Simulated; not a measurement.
System: fcc Ir. Method: HSE06 (PAW).

Run with plane-wave cutoff 520 eV, 14×14×14 k mesh, Fermi–Dirac smearing of a width set by the program, no spin polarisation, scalar-relativistic PAW data made under PBE.

Computed at the level's own relaxed cell.

Q: Give the computed Young modulus, elastic constant C11, polycrystal shear modulus (Hill average), elastic constant C12 and elastic constant C44.

A: 
* **Young modulus**: 613 GPa
* **elastic constant C11**: 670 GPa
* **polycrystal shear modulus (Hill average)**: 247 GPa
* **elastic constant C12**: 261 GPa
* **elastic constant C44**: 280 GPa

Measured, for comparison: elastic constant C11 590 GPa, elastic constant C12 249 GPa, elastic constant C44 262 GPa (temperature not stated, not corrected to a static lattice; as tabulated in Mehl and Papaconstantopoulos (1996), arXiv:mtrl-th/9602003). Computed (rounded) less measured: elastic constant C11 +14 %, elastic constant C12 +5 %, elastic constant C44 +7 %. A static lattice is as a rule a little smaller and stiffer than an uncorrected measurement, which can account for part of this.

Note: hybrids on metals are sensitive to the k mesh.

Elastic constants are with the ions relaxed.

Spin–orbit coupling is not included.

Cost on a shared machine: around 50 core-minutes (rough).
